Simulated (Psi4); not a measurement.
# C2H2 (acetylene) at PBE/def2-SVPD (sweep point 2)

What is the vertical singlet–triplet gap of C2H2 (acetylene) at PBE/def2-SVPD (sweep point 2)? Input form: a Python script.

The results are computed with Psi4 1.11.

**Experimental background.**

Acetylene, $\mathrm{C_2H_2}$: the free molecule

Acetylene is a linear, centrosymmetric molecule whose carbon atoms are joined by one $\sigma$ and two $\pi$ bonds, so a single rotational constant $B$ describes its end-over-end rotation and the first electron to leave is a $\pi_u$ electron.

For $^{12}\mathrm{C_2H_2}$, $B$ is $1.158021 \pm 0.000010$ cm$^{-1}$ in the level $\nu_1+2\nu_3$ and $1.162222 \pm 0.000037$ cm$^{-1}$ in the $\Sigma_g^+$ level with one quantum in each of the five normal modes, both from double resonant absorption with cavity ring-down detection [1]. Intracavity laser absorption at 296 K gives $1.175848 \pm 0.000038$ cm$^{-1}$ in $\nu_2+2\nu_4^2+\nu_5^{-1}$ [2]. These constants belong to vibrating molecules and lie below the equilibrium value, by roughly 2% in $\nu_1+2\nu_3$, chiefly because stretching excitation lengthens the mean bonds.

Isotopic substitution lowers $B$, and bending excitation splits it into e and f components. In $\nu_1+\nu_5$ of $^{12}\mathrm{C_2HD}$ they are 0.98639 and 0.99000 cm$^{-1}$ respectively; in $\nu_1+\nu_4$ of $^{12}\mathrm{C}^{13}\mathrm{CH_2}$ they are 1.14083 and 1.14623 cm$^{-1}$ [2].

The $\nu_5$ bend appears as a Q branch at 13.69 $\mu$m in Spitzer spectra of V4334 Sgr [3]. Combination bands of $^{12}\mathrm{C_2H_2}$ are centred at $3897.43 \pm 0.02$ cm$^{-1}$ ($\nu_3+\nu_4$) and $4091.17 \pm 0.01$ cm$^{-1}$ ($\nu_1+\nu_5$), from fits to high-$J$ lines [2]. The two higher levels have term values of $9663.3385 \pm 0.0010$ cm$^{-1}$ ($\nu_1+2\nu_3$) and $9775.0018 \pm 0.0045$ cm$^{-1}$ [1]. Earlier results for $\nu_1+2\nu_3$ are higher by one to five hundredths of a cm$^{-1}$; $J$-dependent perturbations are suggested as a possible cause of the difference from an earlier fit that used more lines [1]. Anharmonicity puts each CH-stretching quantum roughly 120 cm$^{-1}$ or more below its harmonic wavenumber, so these two levels lie several hundred cm$^{-1}$ below the harmonic sums.

Removing the $\pi_u$ electron adiabatically takes $11.406 \pm 0.006$ eV by photoionization mass spectrometry, the mean of five determinations with the onset read at the steepest ascent; the uncertainty is the probable error of any one of the five, not of their mean [6]. A threshold of 11.4 eV is quoted from earlier work [5]. In a supersonic beam, mass-analyzed threshold ionization places the line from $J''=1$ to $J^+=5/2$ of the $^2\Pi_{3/2}$ ion at 91954 cm$^{-1}$ [4], also about 11.4 eV, though this is a rotational line and not the rotationless origin.

Photoelectron imaging of effusive gas at a photon energy of 21.6 eV gives broad peaks at $11.72 \pm 0.61$ eV ($X\,^2\Pi_u$), $17.09 \pm 0.45$ eV ($A\,^2\Sigma_g^+$) and $18.76 \pm 0.40$ eV ($B\,^2\Sigma_u^+$) [5]. They are band positions, not onsets.

Fragment appearance energies quoted from earlier work are 18.1 eV for $\mathrm{C_2^+ + H_2}$, 22.7 eV for $\mathrm{C_2^+ + 2H}$, 19.4 eV for $\mathrm{CH_2^+ + C}$ and 20.7 eV for $\mathrm{CH^+ + CH}$ [5]. The two $\mathrm{C_2^+}$ channels were inferred from their separation, which matches the dissociation energy of $\mathrm{H_2}$ [5]. The 16.8 eV quoted for $\mathrm{C_2H^+}$ [5] is unusual, being below the usual 17.4 eV for $\mathrm{C_2H^+ + H}$, and is a doubtful test of the C–H bond energy.

Sources

[1] "Double resonant absorption measurement of acetylene symmetric vibrational states probed with cavity ring down spectroscopy" (2016, arXiv:1607.05953)
[2] "Acetylene weak bands at 2.5 $\mu$m from intracavity Cr2+:ZnSe laser absorption observed with time-resolved Fourier transform spectroscopy" (2006, arXiv:physics/0612003)
[3] "The infrared view of dust and molecules around V4334 Sgr (Sakurai's Object): a 20-year retrospective" (2020, arXiv:2002.00907)
[4] "Infrared spectroscopy of molecular ions in selected rotational and spin-orbit states" (2017, arXiv:1705.00832)
[5] "Coincident angle-resolved state-selective photoelectron spectroscopy of acetylene molecules: a candidate system for time-resolved dynamics" (2021, arXiv:2102.10122)
[6] "Mass Spectrometric Study of Photoionization. I. Apparatus and Initial Observations on Acetylene, Acetylene-d2, Benzene, and Benzene-d6" (1964, doi:10.6028/jres.068A.040)

This is context; the session makes no direct comparison.

**1. The structure to begin with**

C2H2 has 4 atoms, charge 0, and is taken as a singlet. SMILES: `C#C`. The shape is that of a PBE0-D4/def2-TZVP optimisation.

Bond lengths: C1–C2 1.197 Å, C1–H3 1.065 Å, C2–H4 1.065 Å. Angles: C1–C2–H4 180.0°, C2–C1–H3 180.0°.

**2. The energy at PBE/def2-SVPD (sweep point 2)**

c2h2.py reads:

```python
import psi4

psi4.set_memory('1600 MB')
psi4.set_num_threads(1)
psi4.set_output_file('output.dat', False)

geom = psi4.geometry("""
0 1
C      0.155500    -0.542100     0.200400
C     -0.155500     0.542100    -0.200400
H      0.432200    -1.506500     0.556900
H     -0.432200     1.506500    -0.556900
units angstrom
symmetry c1
""")

psi4.set_options({
    'basis': 'def2-SVPD',
    'puream': True,
    'scf_type': 'pk',
    'dft_radial_points': 99,
    'dft_spherical_points': 590,
})

result, w = psi4.energy("PBE", return_wfn=True)
print(f'PBE energy: {result:.10f} Eh')
```

Run with:

```console
python c2h2.py
```

output.dat:

```text
Psi4 1.11 release

   => Loading Basis Set <=

    Name: DEF2-SVPD
    Role: ORBITAL
    Keyword: BASIS

         ---------------------------------------------------------
                                   SCF
                              RKS Reference
                        1 Threads,   1525 MiB Core
         ---------------------------------------------------------

  ==> Geometry <==

    Molecular point group: c1
    Full point group: S2

    Geometry (in Angstrom), charge = 0, multiplicity = 1:

[... 133 lines left out ...]
                        Total Energy        Delta E     RMS |[F,P]|
[... 3 lines left out ...]
   @RKS iter   2:   -76.77233540166192    1.69846e-01   1.43137e-02 ADIIS/DIIS
[... 2 lines left out ...]
   @RKS iter   5:   -77.16536585243333   -1.21007e-05   8.41381e-06 DIIS
[... 2 lines left out ...]
  Energy and wave function converged.
[... 34 lines left out ...]
    Nuclear Repulsion Energy =             24.8454048113502921
[... 2 lines left out ...]
    DFT Exchange-Correlation Energy =     -11.3684130382266950
[... 2 lines left out ...]
    Total Energy =                        -77.1653660037219709
[... 1 line left out ...]
Computation Completed

Properties will be evaluated at   0.000000,   0.000000,   0.000000 [a0]

Properties computed using the SCF density matrix

 Multipole Moments:

 ------------------------------------------------------------------------------------
     Multipole            Electronic (a.u.)      Nuclear  (a.u.)        Total (a.u.)
 ------------------------------------------------------------------------------------

 L = 1.  Multiply by 2.5417464519 to convert [e a0] to [Debye]
 Dipole X            :          0.0000000            0.0000000            0.0000000
 Dipole Y            :          0.0000000            0.0000000            0.0000000
 Dipole Z            :         -0.0000000            0.0000000           -0.0000000
 Magnitude           :                                                    0.0000000

 ------------------------------------------------------------------------------------

	total time  =          3 seconds =       0.05 minutes
```

Standard output:

```text
PBE energy: -77.1653660037 Eh
```

Run time: 5.1 s. Hardware: 1 thread of Intel Xeon Platinum 8488C (Sapphire Rapids), shared host; peak memory 0.59 GiB.

**3. The triplet at the same level**

job.py reads:

```python
import psi4

psi4.set_memory(1600000000)
psi4.set_num_threads(1)
psi4.core.set_output_file('run.log', False)

geom = psi4.geometry("""
0 3
C      0.155500    -0.542100     0.200400
C     -0.155500     0.542100    -0.200400
H      0.432200    -1.506500     0.556900
H     -0.432200     1.506500    -0.556900
symmetry c1
""")

options = {'basis': 'def2-SVPD', 'reference': 'uks', 'puream': True, 'scf_type': 'pk', 'dft_radial_points': 99, 'dft_spherical_points': 590, 'maxiter': 150}
psi4.set_options(options)

energy_value = psi4.energy('PBE', molecule=geom)
print('E =', round(energy_value, 9))
for k, v in sorted(psi4.core.scalar_variables().items()):
    print(f'{k:45s} {v:18.10f}')
```

Run with:

```console
python job.py
```

run.log:

```text
=> Loading Basis Set <=

    Name: DEF2-SVPD
    Role: ORBITAL
    Keyword: BASIS

         ---------------------------------------------------------
                                   SCF
                              UKS Reference
                        1 Threads,   1525 MiB Core
         ---------------------------------------------------------

  ==> Geometry <==

    Molecular point group: c1
    Full point group: S2

    Geometry (in Angstrom), charge = 0, multiplicity = 3:

[... 85 lines left out ...]
    Weights Tolerance      =       1.00E-15
[... 51 lines left out ...]
   @UKS iter   2:   -76.42461804307140    3.01891e-01   1.44843e-02 ADIIS/DIIS
[... 3 lines left out ...]
   @UKS iter   6:   -76.95092683862894   -3.60732e-04   5.80470e-04 ADIIS/DIIS
[... 3 lines left out ...]
   @UKS iter  10:   -76.95166944788539   -2.67485e-07   1.65996e-06 DIIS
[... 11 lines left out ...]
   @S^2 Expected:                2.000000000E+00
[... 34 lines left out ...]
    Final Occupation by Irrep:
[... 12 lines left out ...]
    Two-Electron Energy =                  61.0224828914343504
[... 3 lines left out ...]
    Total Energy =                        -76.9516694603765785
[... 1 line left out ...]
  UHF NO Occupations:
  HONO-2 :    6  A 1.9985377
  HONO-1 :    7  A 1.0000000
  HONO-0 :    8  A 1.0000000
  LUNO+0 :    9  A 0.0014623
  LUNO+1 :   10  A 0.0009407
  LUNO+2 :   11  A 0.0001337
  LUNO+3 :   12  A 0.0000498

Computation Completed

Properties will be evaluated at   0.000000,   0.000000,   0.000000 [a0]

Properties computed using the SCF density matrix

 Multipole Moments:

 ------------------------------------------------------------------------------------
     Multipole            Electronic (a.u.)      Nuclear  (a.u.)        Total (a.u.)
 ------------------------------------------------------------------------------------

 L = 1.  Multiply by 2.5417464519 to convert [e a0] to [Debye]
 Dipole X            :          0.0000000            0.0000000            0.0000000
 Dipole Y            :          0.0000000            0.0000000            0.0000000
 Dipole Z            :          0.0000000            0.0000000            0.0000000
 Magnitude           :                                                    0.0000000

 ------------------------------------------------------------------------------------

	total time  =          7 seconds =       0.12 minutes
```

Standard output:

```text
E = -76.95166946
CURRENT ENERGY                                    -76.9516694604
CURRENT REFERENCE ENERGY                          -76.9516694604
DD SOLVATION ENERGY                                 0.0000000000
DFT FUNCTIONAL TOTAL ENERGY                       -76.9516694604
DFT TOTAL ENERGY                                  -76.9516694604
DFT VV10 ENERGY                                     0.0000000000
DFT XC ENERGY                                     -11.4058781088
GRID ELECTRONS ALPHA                                8.0000000142
GRID ELECTRONS BETA                                 6.0000000137
GRID ELECTRONS TOTAL                               14.0000000279
NUCLEAR REPULSION ENERGY                           24.8454048114
ONE-ELECTRON ENERGY                              -151.4136790544
PCM POLARIZATION ENERGY                             0.0000000000
PE ENERGY                                           0.0000000000
SCF ITERATION ENERGY                              -76.9516694604
SCF ITERATIONS                                     11.0000000000
SCF TOTAL ENERGY                                  -76.9516694604
TWO-ELECTRON ENERGY                                61.0224828914
XC GRID RADIAL POINTS                              99.0000000000
XC GRID SPHERICAL POINTS                          590.0000000000
XC GRID TOTAL POINTS                           225860.0000000000
```

Wall time 8.4 s (1 thread of Intel Xeon Platinum 8488C (Sapphire Rapids), shared host); peak memory 0.59 GiB.

**4. What came out**

Level: PBE/def2-SVPD (sweep point 2).

| quantity | value |
| --- | --- |
| singlet: total energy | -77.16537 Eh |
| singlet: dipole moment | 0.00 D |
| singlet: HOMO energy | -7.17 eV |
| singlet: LUMO energy | -0.18 eV |
| singlet: HOMO–LUMO gap | 6.98 eV |
| triplet: total energy | -76.95167 Eh |
| triplet: dipole moment | 0.00 D |
| triplet: HOMO energy (highest over α and β) | -1.70 eV |
| triplet: ⟨S²⟩ | 2.005 |
| vertical energy of the triplet above the singlet | 5.815 eV |

In words: At this shape the triplet lies 5.81 eV (134 kcal/mol) above the singlet.
